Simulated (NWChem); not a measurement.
**One shape, several levels: HNCO (isocyanic acid)**

We compute a comparison of 3 runs (CAM-B3LYP/def2-SVP, CAM-B3LYP/def2-TZVP, CAM-B3LYP/def2-SVPD) of HNCO (isocyanic acid). 

The calculation is run with NWChem 7.3.0.

**What is known from experiment.**

Double ionization of gaseous HNCO, studied in an effusive jet by photoelectron–photoelectron coincidence at a photon energy of 40.8 eV, sets in at 32.2 ± 0.2 eV and peaks at 32.8 ± 0.3 eV [1]. The peak is reported as the vertical energy, and is therefore the figure to set beside a calculation at the neutral geometry. With the help of a calculation, the band is assigned to the ³A″ ground state of HNCO²⁺, formed by removing one electron each from the 2a″ and 9a′ orbitals [1]. The vertical triple ionization energy is 65 ± 1 eV, derived from spectral onsets in multi-electron coincidence measurements involving C 1s hole and core–valence states [1].

Infrared bands of the monomer isolated in solid argon at 10 K lie at 3511.5 cm⁻¹ (N–H stretch, in a region containing a Fermi resonance doublet), 770.0 cm⁻¹ (HNC bend) and 573.5 cm⁻¹ (NCO bend) [4]. The antisymmetric NCO stretch is at 2259.0 cm⁻¹ [3][4]. For the N–H stretch, anharmonicity places the observed fundamental well below the harmonic frequency, and the argon matrix lowers it by roughly a further 30 cm⁻¹ from the gas-phase position.

A pure HNCO multilayer on gold at 17 K, examined by reflection–absorption infrared spectroscopy, absorbs at 2240 cm⁻¹ (N=C=O asymmetric stretch) and at 3231, 3362 and 3554 cm⁻¹, all three assigned to N–H stretching [2]. These bands belong to the molecular solid and not to the free molecule; hydrogen bonding probably accounts for the two lower N–H positions. The 3554 cm⁻¹ band lies above that of the argon-isolated monomer, which is unusual for a hydrogen-bonded N–H stretch and makes its assignment doubtful.

Sources

[1] "Double and triple ionization of isocyanic acid" (2019, arXiv:1908.11441)
[2] "Hydrogenation at low temperatures does not always lead to saturation: the case of HNCO" (2015, arXiv:1502.03282)
[3] "Structure and IR Spectroscopic Properties of HNCO Complexes with SO2 Isolated in Solid Argon" (2021, doi:10.3390/molecules26216441)
[4] "Experimental FTIR-MI and Theoretical Studies of Isocyanic Acid Aggregates" (2023, doi:10.3390/molecules28031430)

The runs below aren't set against these values.

## Step 1: The molecule

The species is HNCO (4 atoms), meant as a singlet with charge 0. SMILES: `N=C=O`. The shape is that of a PBE0-D4/def2-TZVP optimisation.

Bond lengths: N1–C2 1.208 Å, C2–O3 1.161 Å, N1–H4 1.004 Å. Angles: N1–C2–O3 173.0°, C2–N1–H4 125.4°.

## Step 2: NMR shieldings at CAM-B3LYP/def2-SVP (run 1)

The input, struct.nw:

```
start struct
memory stack 880 mb heap 220 mb global 1100 mb
charge 0

geometry units angstroms noautosym nocenter noautoz
   N     0.505000   -0.390800   -0.422600
   C    -0.462300    0.160800    0.046400
   O    -1.461800    0.645200    0.383400
   H     1.419000   -0.415200   -0.007200
end

basis spherical bse
   * library def2-SVP
end

dft
   xc xcamb88 1.00 lyp 0.81 vwn_5 0.19 hfexch 1.00
   cam 0.33 cam_alpha 0.19 cam_beta 0.46
   grid fine
   convergence energy 1e-08
   direct
   maxiter 100
   mulliken
   print low
end

property
   shielding
end

task dft property
```

On the command line:

```
$ nwchem struct.nw > struct.out
```

Log:

```text
[...]
 d= 0,ls=0.0,diis     1   -168.4001471060 -2.28D+02  2.09D-02  7.40D-01     0.6
[...]
 d= 0,ls=0.0,diis    11   -168.4852430038 -3.64D-09  8.08D-07  3.37D-09     5.0
         Total DFT energy =     -168.485243003777
      One electron energy =     -346.475160531243
           Coulomb energy =      139.687346625704
    Exchange-Corr. energy =      -21.178027475953
 Nuclear repulsion energy =       59.480598377715
[...]
      Total Density - Mulliken Population Analysis
     ---------------------------------------------
    Atom       Charge   Shell Charges
 -----------   ------   -------------------------------------------------------
    1 N    7     7.14   1.99  0.99  0.36  2.46  1.32  0.02
    2 C    6     5.92   1.99  0.93  0.13  1.99  0.76  0.12
    3 O    8     8.11   1.99  1.12  0.57  2.84  1.57  0.02
    4 H    1     0.83   0.68  0.10  0.05
[...]
           isotropic =     243.0926
[...]
           isotropic =      68.9515
[...]
           isotropic =     203.0061
[...]
           isotropic =      29.0964
[...]
```

Wall time 14 s (1 thread of AMD EPYC 7R43 (Zen 3), shared host); peak memory 0.11 GiB.

## Step 3: NMR shieldings at CAM-B3LYP/def2-TZVP (run 2)

The input, chno.nw:

```
start chno
title "CHNO nmr"
memory stack 880 mb heap 220 mb global 1100 mb
geometry noautosym nocenter noautoz
   N     0.505000   -0.390800   -0.422600
   C    -0.462300    0.160800    0.046400
   O    -1.461800    0.645200    0.383400
   H     1.419000   -0.415200   -0.007200
end
basis "ao basis" spherical bse
   N library def2-TZVP
   C library def2-TZVP
   O library def2-TZVP
   H library def2-TZVP
end
dft
   xc xcamb88 1.00 lyp 0.81 vwn_5 0.19 hfexch 1.00
   cam 0.33 cam_alpha 0.19 cam_beta 0.46
   grid fine
   convergence energy 1e-08
   direct
   maxiter 100
   mulliken
   print low
end
property
   shielding
end
task dft property
```

On the command line:

```
$ nwchem chno.nw > chno.out
```

Log:

```text
[...]
 d= 0,ls=0.0,diis     1   -168.6001046728 -2.28D+02  7.32D-03  9.57D-01     5.4
[...]
 d= 0,ls=0.0,diis    11   -168.6885834130 -5.58D-09  3.71D-07  3.71D-09    58.4
         Total DFT energy =     -168.688583413049
      One electron energy =     -346.694161253890
           Coulomb energy =      139.732356420663
    Exchange-Corr. energy =      -21.207376957537
 Nuclear repulsion energy =       59.480598377715
[...]
      Total Density - Mulliken Population Analysis
     ---------------------------------------------
    Atom       Charge   Shell Charges
 -----------   ------   -------------------------------------------------------
    1 N    7     7.33   0.82  1.15  0.57  0.71  0.23  1.59  1.48  0.75  0.01  0.02  0.00
    2 C    6     5.75   0.86  1.11  0.60  0.40  0.02  1.29  1.01  0.21  0.06  0.16  0.03
    3 O    8     8.19   0.79  1.18  0.62  0.87  0.33  1.90  1.73  0.74  0.00  0.02  0.00
    4 H    1     0.73   0.26  0.38  0.05  0.04
[...]
           isotropic =     235.7498
[...]
           isotropic =      47.8120
[...]
           isotropic =     183.5828
[...]
           isotropic =      29.2674
[...]
```

Wall time 2.3 min (1 thread of AMD EPYC 7R43 (Zen 3), shared host); peak memory 0.1 GiB.

## Step 4: Magnetic shielding at CAM-B3LYP/def2-SVPD (run 3)

The input, m1.nw:

```
start m1
title "CHNO"
memory 2200 mb

geometry units angstroms noautosym nocenter noautoz
N        0.505000      -0.390800      -0.422600
C       -0.462300       0.160800       0.046400
O       -1.461800       0.645200       0.383400
H        1.419000      -0.415200      -0.007200
end

basis spherical bse
N library def2-SVPD
C library def2-SVPD
O library def2-SVPD
H library def2-SVPD
end

dft
xc xcamb88 1.00 lyp 0.81 vwn_5 0.19 hfexch 1.00
cam 0.33 cam_alpha 0.19 cam_beta 0.46
grid fine
convergence energy 1e-08
direct
iterations 100
mulliken
noprint "final vectors analysis"
end

property
shielding
end

task dft property
```

On the command line:

```
$ nwchem m1.nw > m1.out
```

Log:

```text
[...]
          Wavefunction type:  closed shell.
          No. of atoms     :     4
          No. of electrons :    22
[...]
          Charge           :     0
          Spin multiplicity:     1
[...]
          AO basis - number of functions:    71
[...]
              XC Information
              --------------
                     Hartree-Fock (Exact) Exchange  1.000
                   CAM-Becke88 Exchange Functional  1.000
                      VWN V Correlation Functional  0.190 local
              Lee-Yang-Parr Correlation Functional  0.810
[...]
 d= 0,ls=0.0,diis     1   -168.4145415548 -2.28D+02  2.36D-02  7.68D-01     1.7
[...]
 d= 0,ls=0.0,diis    11   -168.5017041341 -4.69D-09  9.47D-07  3.78D-09    16.6
         Total DFT energy =     -168.501704134124
      One electron energy =     -346.227147781560
           Coulomb energy =      139.390435879258
    Exchange-Corr. energy =      -21.145590609537
 Nuclear repulsion energy =       59.480598377715
[...]
      Total Density - Mulliken Population Analysis
     ---------------------------------------------
    Atom       Charge   Shell Charges
 -----------   ------   -------------------------------------------------------
    1 N    7     6.81   1.99  1.02  0.22 -0.00  2.47  1.09  0.02 -0.00
    2 C    6     5.77   1.98  1.00  0.13 -0.05  2.00  0.47  0.12  0.12
    3 O    8     8.31   1.99  1.11  0.64  0.10  2.85  1.47  0.10  0.02  0.03
    4 H    1     1.10   0.71  0.32  0.05  0.02
[...]
           isotropic =     245.0340
[...]
           isotropic =      63.9040
[...]
           isotropic =     205.0296
[...]
           isotropic =      29.0774
[...]
```

Run time: 46 s. Hardware: 1 thread of AMD EPYC 7R43 (Zen 3), shared host; peak memory 0.11 GiB.

## Step 5: All runs side by side

```
run                level  energy (Eh)  isotropic shielding of N1 (ppm)  isotropic shielding of C2 (ppm)  isotropic shielding of O3 (ppm)  wall time
  1   CAM-B3LYP/def2-SVP  -168.485243                            243.1                             69.0                            203.0       14 s
  2  CAM-B3LYP/def2-TZVP  -168.688583                            235.7                             47.8                            183.6    2.3 min
  3  CAM-B3LYP/def2-SVPD  -168.501704                            245.0                             63.9                            205.0       46 s
```

## Step 6: What came out

| quantity | value |
| --- | --- |
| run 3: total energy | -168.50170 Eh |
| run 3: dipole moment | 2.17 D |
| run 3: isotropic shielding of N1 | 245.0 ppm |
| run 3: isotropic shielding of C2 | 63.9 ppm |
| run 3: isotropic shielding of O3 | 205.0 ppm |

In words: Over the runs the total energy spans 5.533 eV. All runs together took 3.3 min, the longest 2.3 min.
